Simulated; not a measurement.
# CP (doublet): inputs that go wrong at distance C1–P2 = 2.796 Å

2 inputs are run for CP (doublet) as typed; the log has to tell whether the result can be used and what must change.

The runs use an electronic-structure code, Gaussian basis; the settings change from run to run.

26 further runs of the same task are left out: 10 for a known fault of the program, 13 that didn't finish, 3 set aside as unsound or not needed.

## 1. The system

The geometry derives from a PBE0/def2-TZVP stationary point (not a proven minimum). One bond is set to the value named and the two fragments are kept rigid.

2 atoms, charge 0, spin multiplicity 2.

Atoms are counted from 1 here; the program's logs count them from 0.

No contacts short enough for the rule that draws bonds.

Geometry (Å):

```xyz
2

C     0.0000    0.0000    0.0000
P     0.0000    0.0000    2.7960
```

## 2. Input 1

Input file in.yaml:

```yaml
crystal:
  periodic: [false, false, false]
  atoms:
    - {symbol: C, position_ang: [0.000000, 0.000000, 0.000000]}
    - {symbol: P, position_ang: [0.000000, 0.000000, 2.796000]}
basis:
  gaussian: {orbitals: 6-31G}
magnetization: {spin_polarized: false, initial_magnetization: 1}
hamiltonian: {xc: {name: r2SCAN}}
correlation: {method: ccsdt_q, electrons: all}
accuracy: high
```

Started as:

```console
$ dft run in.yaml --threads 1 --pin off --events-out ev --progress --plain --max-ram 2393MiB
```

The log of the run:

```text
Functional definition: r2SCAN
  name "r2SCAN"
  cite "Furness, Kaplan, Ning, Perdew & Sun, J. Phys. Chem. Lett. 11, 8208 (2020) doi:10.1021/acs.jpclett.0c02405"
  cite "Furness, Kaplan, Ning, Perdew & Sun, J. Phys. Chem. Lett. 11, 9248 (2020) doi:10.1021/acs.jpclett.0c03077"
  parent r2scan
  parameter k0 = 0.174
  parameter k1 = 0.065
  parameter a1 = 4.9479
  exchange = r2scan_x(k0 = k0, k1 = k1, a1 = a1)
  correlation = r2scan_c
444 factors; integrals over basis functions are off by at most 3.4e-9 eV
mean field evaluation 1: about -10311.3514 eV, gradient 2.1e1 eV
mean field evaluation 2: about -10311.3533 eV, gradient 2.1e1 eV
mean field evaluation 4: about -10282.0524 eV, gradient 8.2e1 eV
mean field evaluation 8: about -10313.1728 eV, gradient 5.0e-2 eV
mean field evaluation 16: about -10312.2399 eV, gradient 1.3e1 eV
mean field evaluation 32: about -10310.6535 eV, gradient 1.6e1 eV
mean field evaluation 64: about -10312.4313 eV, gradient 1.3e-3 eV
mean field evaluation 96: about -10311.1713 eV, gradient 1.6e1 eV
mean field evaluation 128: about -10313.0182 eV, gradient 6.4e0 eV
mean field evaluation 160: about -10313.1668 eV, gradient 7.2e-1 eV
mean field evaluation 192: about -10309.0853 eV, gradient 1.8e1 eV
mean field -10313.17185780 eV, -379.0020752553 hartree, gradient 5.2e-8 eV, S^2 0.750000; 15 other end points of the search recorded, 0 dependent functions left out
mean field evaluation 224: about -10293.1418 eV, gradient 4.9e0 eV
unrestricted determinant -10295.81520382 eV, -378.3642299862 hartree, S^2 2.5905
reference -10289.42203742 eV, -378.1292854543 hartree; 11, 10 occupied and 11, 12 virtual orbitals, 444 factors
second order -8.85391857 eV of doubles, -0.60982804 eV of singles
cycle   1  -5.73096653 eV  change    1.3e-1 eV  update   1.8e-1
cycle   2  -6.89958276 eV  change    -1.2e0 eV  update   1.3e-1
cycle   3  -6.74080468 eV  change    1.6e-1 eV  update   8.7e-2
cycle   4  -7.16414744 eV  change   -4.2e-1 eV  update   6.6e-2
cycle   5  -7.11616455 eV  change    4.8e-2 eV  update   5.4e-2
cycle   6  -7.24568120 eV  change   -1.3e-1 eV  update   4.8e-2
cycle   7  -7.89194120 eV  change   -6.5e-1 eV  update   4.4e-2
cycle   8  -7.88728355 eV  change    4.7e-3 eV  update   3.8e-2
cycle   9  -8.00190990 eV  change   -1.1e-1 eV  update   3.3e-2
cycle  10  -8.34617425 eV  change   -3.4e-1 eV  update   2.8e-2
cycle  11  -8.20732842 eV  change    1.4e-1 eV  update   2.2e-2
cycle  12  -8.30778746 eV  change   -1.0e-1 eV  update   1.7e-2
cycle  13  -8.36260331 eV  change   -5.5e-2 eV  update   1.2e-2
cycle  14  -8.44781114 eV  change   -8.5e-2 eV  update   8.1e-3
cycle  15  -8.40663728 eV  change    4.1e-2 eV  update   6.5e-3
cycle  16  -8.39673531 eV  change    9.9e-3 eV  update   5.8e-3
cycle  17  -8.39851319 eV  change   -1.8e-3 eV  update   5.4e-3
cycle  18  -8.41183344 eV  change   -1.3e-2 eV  update   5.2e-3
cycle  19  -8.41796975 eV  change   -6.1e-3 eV  update   5.1e-3
cycle  20  -8.42013586 eV  change   -2.2e-3 eV  update   5.0e-3
cycle  21  -8.41931194 eV  change    8.2e-4 eV  update   5.0e-3
cycle  22  -8.42040024 eV  change   -1.1e-3 eV  update   5.0e-3
cycle  23  -8.41363944 eV  change    6.8e-3 eV  update   5.0e-3
cycle  24  -8.40431055 eV  change    9.3e-3 eV  update   5.0e-3
cycle  25  -8.41147425 eV  change   -7.2e-3 eV  update   5.0e-3
cycle  26  -8.41281530 eV  change   -1.3e-3 eV  update   5.0e-3
cycle  27  -8.41353406 eV  change   -7.2e-4 eV  update   5.0e-3
cycle  28  -8.41697848 eV  change   -3.4e-3 eV  update   5.0e-3
cycle  29  -8.41470581 eV  change    2.3e-3 eV  update   5.0e-3
cycle  30  -8.41667414 eV  change   -2.0e-3 eV  update   5.0e-3
cycle  31  -8.41811876 eV  change   -1.4e-3 eV  update   5.1e-3
cycle  32  -8.41578902 eV  change    2.3e-3 eV  update   5.0e-3
cycle  33  -8.41610328 eV  change   -3.1e-4 eV  update   5.0e-3
cycle  34  -8.40714054 eV  change    9.0e-3 eV  update   5.0e-3
cycle  35  -8.41839622 eV  change   -1.1e-2 eV  update   5.0e-3
cycle  36  -8.41948160 eV  change   -1.1e-3 eV  update   5.0e-3
cycle  37  -8.42086829 eV  change   -1.4e-3 eV  update   5.0e-3
cycle  38  -8.41994589 eV  change    9.2e-4 eV  update   5.0e-3
cycle  39  -8.42528755 eV  change   -5.3e-3 eV  update   5.0e-3
cycle  40  -8.42472949 eV  change    5.6e-4 eV  update   5.0e-3
cycle  41  -8.42476312 eV  change   -3.4e-5 eV  update   5.0e-3
cycle  42  -8.43591239 eV  change   -1.1e-2 eV  update   5.0e-3
cycle  43  -8.41189182 eV  change    2.4e-2 eV  update   5.1e-3
cycle  44  -8.41222469 eV  change   -3.3e-4 eV  update   5.0e-3
cycle  45  -8.42901435 eV  change   -1.7e-2 eV  update   5.0e-3
cycle  46  -8.42345247 eV  change    5.6e-3 eV  update   5.0e-3
cycle  47  -8.41887032 eV  change    4.6e-3 eV  update   5.0e-3
cycle  48  -8.41651945 eV  change    2.4e-3 eV  update   5.0e-3
cycle  49  -8.41998777 eV  change   -3.5e-3 eV  update   5.0e-3
cycle  50  -8.46738933 eV  change   -4.7e-2 eV  update   5.1e-3
cycle  51  -8.43076722 eV  change    3.7e-2 eV  update   5.5e-3
cycle  52  -8.42223006 eV  change    8.5e-3 eV  update   5.1e-3
cycle  53  -8.43710189 eV  change   -1.5e-2 eV  update   5.1e-3
cycle  54  -8.43418222 eV  change    2.9e-3 eV  update   5.2e-3
cycle  55  -8.46981301 eV  change   -3.6e-2 eV  update   5.1e-3
cycle  56  -8.57312161 eV  change   -1.0e-1 eV  update   5.7e-3
cycle  57  -8.44463242 eV  change    1.3e-1 eV  update   1.1e-2
cycle  58  -8.45245807 eV  change   -7.8e-3 eV  update   8.6e-3
cycle  59  -8.45384118 eV  change   -1.4e-3 eV  update   6.4e-3
cycle  60  -8.52501655 eV  change   -7.1e-2 eV  update   6.5e-3
cycle  61  -9.20670360 eV  change   -6.8e-1 eV  update   7.8e-3
cycle  62  -8.82092335 eV  change    3.9e-1 eV  update   6.0e-2
cycle  63  -8.78629107 eV  change    3.5e-2 eV  update   2.5e-2
cycle  64  -8.69078334 eV  change    9.6e-2 eV  update   1.9e-2
cycle  65  -8.66279346 eV  change    2.8e-2 eV  update   1.3e-2
cycle  66  -8.64869561 eV  change    1.4e-2 eV  update   1.1e-2
cycle  67  -8.64809404 eV  change    6.0e-4 eV  update   1.0e-2
cycle  68  -8.64886777 eV  change   -7.7e-4 eV  update   9.8e-3
cycle  69  -8.64981613 eV  change   -9.5e-4 eV  update   9.9e-3
cycle  70  -8.64275055 eV  change    7.1e-3 eV  update   9.9e-3
cycle  71  -8.59368469 eV  change    4.9e-2 eV  update   9.8e-3
cycle  72  -8.54489745 eV  change    4.9e-2 eV  update   9.3e-3
cycle  73  -8.51711455 eV  change    2.8e-2 eV  update   8.0e-3
cycle  74  -8.51272598 eV  change    4.4e-3 eV  update   6.8e-3
cycle  75  -8.49427916 eV  change    1.8e-2 eV  update   6.9e-3
cycle  76  -8.49948945 eV  change   -5.2e-3 eV  update   5.2e-3
cycle  77  -8.47832718 eV  change    2.1e-2 eV  update   6.6e-3
cycle  78  -8.44195268 eV  change    3.6e-2 eV  update   5.8e-3
cycle  79  -8.41230980 eV  change    3.0e-2 eV  update   4.9e-3
cycle  80  -8.40136966 eV  change    1.1e-2 eV  update   4.3e-3
cycle  81  -8.40307041 eV  change   -1.7e-3 eV  update   4.5e-3
cycle  82  -8.41566620 eV  change   -1.3e-2 eV  update   4.3e-3
cycle  83  -8.41629006 eV  change   -6.2e-4 eV  update   4.9e-3
cycle  84  -8.41834599 eV  change   -2.1e-3 eV  update   4.8e-3
cycle  85  -8.41689121 eV  change    1.5e-3 eV  update   4.9e-3
cycle  86  -8.42201361 eV  change   -5.1e-3 eV  update   4.3e-3
cycle  87  -8.43438799 eV  change   -1.2e-2 eV  update   4.3e-3
cycle  88  -8.43583342 eV  change   -1.4e-3 eV  update   4.8e-3
cycle  89  -8.43756050 eV  change   -1.7e-3 eV  update   4.0e-3
cycle  90  -8.42618938 eV  change    1.1e-2 eV  update   4.3e-3
cycle  91  -8.40981006 eV  change    1.6e-2 eV  update   4.0e-3
cycle  92  -8.39449529 eV  change    1.5e-2 eV  update   4.2e-3
cycle  93  -8.39434482 eV  change    1.5e-4 eV  update   3.8e-3
cycle  94  -8.40277386 eV  change   -8.4e-3 eV  update   3.8e-3
cycle  95  -8.40092603 eV  change    1.8e-3 eV  update   3.8e-3
cycle  96  -8.41309435 eV  change   -1.2e-2 eV  update   3.9e-3
cycle  97  -8.41984739 eV  change   -6.8e-3 eV  update   4.0e-3
cycle  98  -8.40869919 eV  change    1.1e-2 eV  update   4.1e-3
cycle  99  -8.40620928 eV  change    2.5e-3 eV  update   3.8e-3
cycle 100  -8.40226841 eV  change    3.9e-3 eV  update   3.6e-3
cycle 101  -8.40350338 eV  change   -1.2e-3 eV  update   4.6e-3
cycle 102  -8.40039231 eV  change    3.1e-3 eV  update   3.4e-3
cycle 103  -8.39812134 eV  change    2.3e-3 eV  update   3.5e-3
cycle 104  -8.40738338 eV  change   -9.3e-3 eV  update   3.3e-3
cycle 105  -8.39156966 eV  change    1.6e-2 eV  update   3.4e-3
cycle 106  -8.48201984 eV  change   -9.0e-2 eV  update   5.2e-3
cycle 107  -8.53103584 eV  change   -4.9e-2 eV  update   1.6e-2
cycle 108  -8.43223643 eV  change    9.9e-2 eV  update   1.1e-2
cycle 109  -8.58317966 eV  change   -1.5e-1 eV  update   9.2e-3
cycle 110  -8.55642355 eV  change    2.7e-2 eV  update   2.9e-2
cycle 111  -10.58494911 eV  change    -2.0e0 eV  update   2.6e-2
cycle 112  -7.68684547 eV  change     2.9e0 eV  update   3.2e-1
cycle 113  -8.79213279 eV  change    -1.1e0 eV  update   1.1e-1
cycle 114  -8.13846699 eV  change    6.5e-1 eV  update   8.0e-2
cycle 115  -8.37857904 eV  change   -2.4e-1 eV  update   4.8e-2
cycle 116  -8.33052683 eV  change    4.8e-2 eV  update   3.5e-2
cycle 117  -8.30449782 eV  change    2.6e-2 eV  update   2.6e-2
cycle 118  -8.30724168 eV  change   -2.7e-3 eV  update   2.0e-2
cycle 119  -8.31879975 eV  change   -1.2e-2 eV  update   2.0e-2
cycle 120  -8.33061248 eV  change   -1.2e-2 eV  update   2.0e-2
cycle 121  -8.34807862 eV  change   -1.7e-2 eV  update   2.0e-2
cycle 122  -8.41334910 eV  change   -6.5e-2 eV  update   1.9e-2
cycle 123  -8.49181228 eV  change   -7.8e-2 eV  update   1.9e-2
cycle 124  -8.38697848 eV  change    1.0e-1 eV  update   2.1e-2
cycle 125  -8.51729025 eV  change   -1.3e-1 eV  update   1.7e-2
cycle 126  -8.63611201 eV  change   -1.2e-1 eV  update   1.9e-2
cycle 127  -8.41203096 eV  change    2.2e-1 eV  update   2.1e-2
cycle 128  -8.82499094 eV  change   -4.1e-1 eV  update   1.3e-2
cycle 129  -8.67483752 eV  change    1.5e-1 eV  update   2.9e-2
cycle 130  -8.71369439 eV  change   -3.9e-2 eV  update   1.9e-2
cycle 131  -8.54263071 eV  change    1.7e-1 eV  update   2.1e-2
cycle 132  -8.35114829 eV  change    1.9e-1 eV  update   1.2e-2
cycle 133  -8.31355067 eV  change    3.8e-2 eV  update   1.4e-2
cycle 134  -8.28250458 eV  change    3.1e-2 eV  update   1.4e-2
cycle 135  -8.37113975 eV  change   -8.9e-2 eV  update   1.5e-2
cycle 136  -8.36553967 eV  change    5.6e-3 eV  update   7.1e-3
cycle 137  -8.37478053 eV  change   -9.2e-3 eV  update   6.7e-3
cycle 138  -8.36640225 eV  change    8.4e-3 eV  update   7.0e-3
cycle 139  -8.34281302 eV  change    2.4e-2 eV  update   5.9e-3
cycle 140  -8.39715075 eV  change   -5.4e-2 eV  update   5.2e-3
cycle 141  -8.40578347 eV  change   -8.6e-3 eV  update   5.9e-3
cycle 142  -8.41782967 eV  change   -1.2e-2 eV  update   7.5e-3
cycle 143  -8.43502910 eV  change   -1.7e-2 eV  update   7.8e-3
cycle 144  -8.42487799 eV  change    1.0e-2 eV  update   7.4e-3
cycle 145  -8.38676920 eV  change    3.8e-2 eV  update   6.9e-3
cycle 146  -8.41241147 eV  change   -2.6e-2 eV  update   5.0e-3
cycle 147  -8.41044641 eV  change    2.0e-3 eV  update   5.7e-3
cycle 148  -8.43466920 eV  change   -2.4e-2 eV  update   5.3e-3
cycle 149  -8.39839213 eV  change    3.6e-2 eV  update   6.2e-3
cycle 150  -8.49618599 eV  change   -9.8e-2 eV  update   5.2e-3
cycle 151  -8.57650053 eV  change   -8.0e-2 eV  update   1.6e-2
cycle 152  -8.80406877 eV  change   -2.3e-1 eV  update   2.7e-2
cycle 153  -8.33360959 eV  change    4.7e-1 eV  update   5.4e-2
cycle 154  -8.40936967 eV  change   -7.6e-2 eV  update   1.8e-2
cycle 155  -8.34926270 eV  change    6.0e-2 eV  update   1.5e-2
cycle 156  -8.32671296 eV  change    2.3e-2 eV  update   1.1e-2
cycle 157  -8.32747782 eV  change   -7.6e-4 eV  update   8.4e-3
cycle 158  -8.33373254 eV  change   -6.3e-3 eV  update   7.8e-3
cycle 159  -8.33453252 eV  change   -8.0e-4 eV  update   7.6e-3
cycle 160  -8.33444077 eV  change    9.2e-5 eV  update   7.6e-3
cycle 161  -8.33748227 eV  change   -3.0e-3 eV  update   7.6e-3
cycle 162  -8.34541100 eV  change   -7.9e-3 eV  update   7.6e-3
cycle 163  -8.35515143 eV  change   -9.7e-3 eV  update   7.6e-3
cycle 164  -8.36761083 eV  change   -1.2e-2 eV  update   7.6e-3
cycle 165  -8.43493591 eV  change   -6.7e-2 eV  update   7.4e-3
cycle 166  -8.39998090 eV  change    3.5e-2 eV  update   8.0e-3
cycle 167  -8.52379154 eV  change   -1.2e-1 eV  update   7.0e-3
cycle 168  -8.54608463 eV  change   -2.2e-2 eV  update   1.3e-2
cycle 169  -8.40707389 eV  change    1.4e-1 eV  update   1.4e-2
cycle 170  -8.44194961 eV  change   -3.5e-2 eV  update   8.2e-3
cycle 171  -8.45805897 eV  change   -1.6e-2 eV  update   9.0e-3
cycle 172  -8.45269070 eV  change    5.4e-3 eV  update   1.0e-2
cycle 173  -8.38802976 eV  change    6.5e-2 eV  update   1.0e-2
cycle 174  -8.33175613 eV  change    5.6e-2 eV  update   6.8e-3
cycle 175  -8.29829607 eV  change    3.3e-2 eV  update   6.0e-3
cycle 176  -8.44681786 eV  change   -1.5e-1 eV  update   7.7e-3
cycle 177  -8.38053715 eV  change    6.6e-2 eV  update   6.2e-3
cycle 178  -8.37262484 eV  change    7.9e-3 eV  update   6.7e-3
cycle 179  -8.49302108 eV  change   -1.2e-1 eV  update   6.4e-3
cycle 180  -8.49579929 eV  change   -2.8e-3 eV  update   8.3e-3
cycle 181  -8.46479885 eV  change    3.1e-2 eV  update   8.4e-3
cycle 182  -8.31369696 eV  change    1.5e-1 eV  update   6.8e-3
cycle 183  -8.33240215 eV  change   -1.9e-2 eV  update   9.7e-3
cycle 184  -8.40981313 eV  change   -7.7e-2 eV  update   8.6e-3
cycle 185  -8.40435634 eV  change    5.5e-3 eV  update   4.9e-3
cycle 186  -8.38289049 eV  change    2.1e-2 eV  update   5.2e-3
cycle 187  -8.38297723 eV  change   -8.7e-5 eV  update   4.4e-3
cycle 188  -8.37510218 eV  change    7.9e-3 eV  update   4.3e-3
cycle 189  -8.36907634 eV  change    6.0e-3 eV  update   4.2e-3
cycle 190  -8.38323474 eV  change   -1.4e-2 eV  update   4.1e-3
cycle 191  -8.37852889 eV  change    4.7e-3 eV  update   4.2e-3
cycle 192  -8.40656786 eV  change   -2.8e-2 eV  update   4.6e-3
cycle 193  -8.60342670 eV  change   -2.0e-1 eV  update   4.6e-3
cycle 194  -8.56247356 eV  change    4.1e-2 eV  update   1.4e-2
cycle 195  -8.68111742 eV  change   -1.2e-1 eV  update   1.1e-2
cycle 196  -8.68888722 eV  change   -7.8e-3 eV  update   1.8e-2
cycle 197  -8.45894182 eV  change    2.3e-1 eV  update   1.9e-2
cycle 198  -8.59286517 eV  change   -1.3e-1 eV  update   6.3e-3
cycle 199  -8.47777173 eV  change    1.2e-1 eV  update   2.6e-2
cycle 200  -8.80716442 eV  change   -3.3e-1 eV  update   7.4e-3
cycle 201  -8.87697871 eV  change   -7.0e-2 eV  update   2.7e-2
cycle 202  -8.75328430 eV  change    1.2e-1 eV  update   3.1e-2
cycle 203  -8.96051664 eV  change   -2.1e-1 eV  update   2.3e-2
cycle 204  -8.95875572 eV  change    1.8e-3 eV  update   3.6e-2
cycle 205  -8.85855430 eV  change    1.0e-1 eV  update   3.5e-2
cycle 206  -8.82973569 eV  change    2.9e-2 eV  update   2.9e-2
cycle 207  -8.98395811 eV  change   -1.5e-1 eV  update   2.7e-2
cycle 208  -8.37277728 eV  change    6.1e-1 eV  update   3.5e-2
cycle 209  -8.40103921 eV  change   -2.8e-2 eV  update   5.4e-3
cycle 210  -8.42257740 eV  change   -2.2e-2 eV  update   4.3e-3
cycle 211  -8.45993485 eV  change   -3.7e-2 eV  update   5.5e-3
cycle 212  -8.90053995 eV  change   -4.4e-1 eV  update   6.7e-3
cycle 213  -8.36069019 eV  change    5.4e-1 eV  update   5.8e-2
cycle 214  -8.41774257 eV  change   -5.7e-2 eV  update   2.0e-2
cycle 215  -8.33214061 eV  change    8.6e-2 eV  update   1.7e-2
cycle 216  -8.28258826 eV  change    5.0e-2 eV  update   1.3e-2
cycle 217  -8.28523349 eV  change   -2.6e-3 eV  update   1.0e-2
cycle 218  -8.30128968 eV  change   -1.6e-2 eV  update   8.5e-3
cycle 219  -8.30800813 eV  change   -6.7e-3 eV  update   7.8e-3
cycle 220  -8.31357857 eV  change   -5.6e-3 eV  update   7.5e-3
cycle 221  -8.32325801 eV  change   -9.7e-3 eV  update   7.3e-3
cycle 222  -8.32849289 eV  change   -5.2e-3 eV  update   7.2e-3
cycle 223  -8.32748028 eV  change    1.0e-3 eV  update   7.3e-3
cycle 224  -8.32702753 eV  change    4.5e-4 eV  update   7.2e-3
cycle 225  -8.34388802 eV  change   -1.7e-2 eV  update   7.1e-3
cycle 226  -8.36966190 eV  change   -2.6e-2 eV  update   6.7e-3
cycle 227  -8.36949009 eV  change    1.7e-4 eV  update   7.1e-3
cycle 228  -8.38475789 eV  change   -1.5e-2 eV  update   7.1e-3
cycle 229  -8.40026039 eV  change   -1.6e-2 eV  update   7.5e-3
cycle 230  -8.39802398 eV  change    2.2e-3 eV  update   9.0e-3
cycle 231  -8.46321813 eV  change   -6.5e-2 eV  update   8.5e-3
cycle 232  -8.41196863 eV  change    5.1e-2 eV  update   1.3e-2
cycle 233  -8.34188052 eV  change    7.0e-2 eV  update   9.3e-3
cycle 234  -8.33516145 eV  change    6.7e-3 eV  update   5.9e-3
cycle 235  -8.34477500 eV  change   -9.6e-3 eV  update   5.6e-3
cycle 236  -8.56252809 eV  change   -2.2e-1 eV  update   5.4e-3
cycle 237  -8.57294357 eV  change   -1.0e-2 eV  update   1.5e-2
cycle 238  -8.50956642 eV  change    6.3e-2 eV  update   1.7e-2
cycle 239  -8.48020639 eV  change    2.9e-2 eV  update   1.8e-2
cycle 240  -8.64535893 eV  change   -1.7e-1 eV  update   1.2e-2
cycle 241  -8.66056369 eV  change   -1.5e-2 eV  update   2.2e-2
cycle 242  -8.70729879 eV  change   -4.7e-2 eV  update   2.3e-2
cycle 243  -8.66351516 eV  change    4.4e-2 eV  update   2.8e-2
cycle 244  -8.63165720 eV  change    3.2e-2 eV  update   2.5e-2
cycle 245  -8.70814733 eV  change   -7.6e-2 eV  update   2.0e-2
cycle 246  -8.70389707 eV  change    4.3e-3 eV  update   2.4e-2
cycle 247  -8.74671346 eV  change   -4.3e-2 eV  update   2.9e-2
cycle 248  -8.52626165 eV  change    2.2e-1 eV  update   4.5e-2
cycle 249  -8.76236655 eV  change   -2.4e-1 eV  update   1.3e-2
cycle 250  -9.01596874 eV  change   -2.5e-1 eV  update   2.0e-2
cycle 251  -8.93910255 eV  change    7.7e-2 eV  update   3.4e-2
cycle 252  -8.99061863 eV  change   -5.2e-2 eV  update   2.8e-2
cycle 253  -9.16824628 eV  change   -1.8e-1 eV  update   3.2e-2
cycle 254  -8.95142563 eV  change    2.2e-1 eV  update   4.2e-2
cycle 255  -9.03376840 eV  change   -8.2e-2 eV  update   2.9e-2
cycle 256  -8.58741106 eV  change    4.5e-1 eV  update   3.4e-2
cycle 257  -8.58127279 eV  change    6.1e-3 eV  update   1.1e-2
cycle 258  -8.75084366 eV  change   -1.7e-1 eV  update   2.5e-2
cycle 259  -9.04272580 eV  change   -2.9e-1 eV  update   4.8e-2
cycle 260  -8.31471350 eV  change    7.3e-1 eV  update   7.7e-2
cycle 261  -8.41620324 eV  change   -1.0e-1 eV  update   2.7e-2
cycle 262  -8.32274879 eV  change    9.3e-2 eV  update   2.2e-2
cycle 263  -8.26293399 eV  change    6.0e-2 eV  update   1.7e-2
cycle 264  -8.26952129 eV  change   -6.6e-3 eV  update   1.3e-2
cycle 265  -8.29521244 eV  change   -2.6e-2 eV  update   1.0e-2
cycle 266  -8.30311645 eV  change   -7.9e-3 eV  update   9.1e-3
cycle 267  -8.30783193 eV  change   -4.7e-3 eV  update   8.6e-3
cycle 268  -8.31575680 eV  change   -7.9e-3 eV  update   8.4e-3
cycle 269  -8.32281331 eV  change   -7.1e-3 eV  update   8.2e-3
cycle 270  -8.32180498 eV  change    1.0e-3 eV  update   8.2e-3
cycle 271  -8.32220981 eV  change   -4.0e-4 eV  update   8.1e-3
cycle 272  -8.34416775 eV  change   -2.2e-2 eV  update   7.8e-3
cycle 273  -8.37601478 eV  change   -3.2e-2 eV  update   7.4e-3
cycle 274  -8.37372938 eV  change    2.3e-3 eV  update   7.8e-3
cycle 275  -8.40904719 eV  change   -3.5e-2 eV  update   7.6e-3
cycle 276  -8.37298415 eV  change    3.6e-2 eV  update   8.1e-3
cycle 277  -8.35860312 eV  change    1.4e-2 eV  update   8.2e-3
cycle 278  -8.40803344 eV  change   -4.9e-2 eV  update   7.0e-3
cycle 279  -8.43238985 eV  change   -2.4e-2 eV  update   8.0e-3
cycle 280  -8.50655241 eV  change   -7.4e-2 eV  update   8.2e-3
cycle 281  -8.49315476 eV  change    1.3e-2 eV  update   1.1e-2
cycle 282  -8.41664863 eV  change    7.7e-2 eV  update   1.1e-2
cycle 283  -8.46946812 eV  change   -5.3e-2 eV  update   7.4e-3
cycle 284  -8.47693814 eV  change   -7.5e-3 eV  update   8.0e-3
cycle 285  -8.54244306 eV  change   -6.6e-2 eV  update   8.1e-3
cycle 286  -8.52561493 eV  change    1.7e-2 eV  update   1.4e-2
cycle 287  -8.87730029 eV  change   -3.5e-1 eV  update   2.0e-2
cycle 288  -8.32366842 eV  change    5.5e-1 eV  update   6.2e-2
cycle 289  -8.39846406 eV  change   -7.5e-2 eV  update   2.2e-2
cycle 290  -8.30969947 eV  change    8.9e-2 eV  update   1.8e-2
cycle 291  -8.27709135 eV  change    3.3e-2 eV  update   1.4e-2
cycle 292  -8.28853635 eV  change   -1.1e-2 eV  update   1.1e-2
cycle 293  -8.30098776 eV  change   -1.2e-2 eV  update   1.0e-2
cycle 294  -8.30260201 eV  change   -1.6e-3 eV  update   1.0e-2
cycle 295  -8.30539083 eV  change   -2.8e-3 eV  update   1.0e-2
cycle 296  -8.31803331 eV  change   -1.3e-2 eV  update   9.9e-3
cycle 297  -8.34254555 eV  change   -2.5e-2 eV  update   9.6e-3
cycle 298  -8.34496934 eV  change   -2.4e-3 eV  update   9.8e-3
cycle 299  -8.35668019 eV  change   -1.2e-2 eV  update   9.5e-3
Error: not converged in 300 cycles: update norm 9.111e-3, energy change -8.420e-2 eV, smallest ratio of the change in the update to the step in singles and doubles: 1.0e-2
```

Wall time 58 s (1 thread of AMD EPYC 9B14, shared host); peak memory 0.6 GiB.

Diagnosis: The run did not converge. It says: «not converged in 300 cycles: update norm 9.111e-3, energy change -8.420e-2 eV, smallest ratio of the change in the update to the step in singles and doubles: 1.0e-2». 

(Continued in part 2 of 2.)
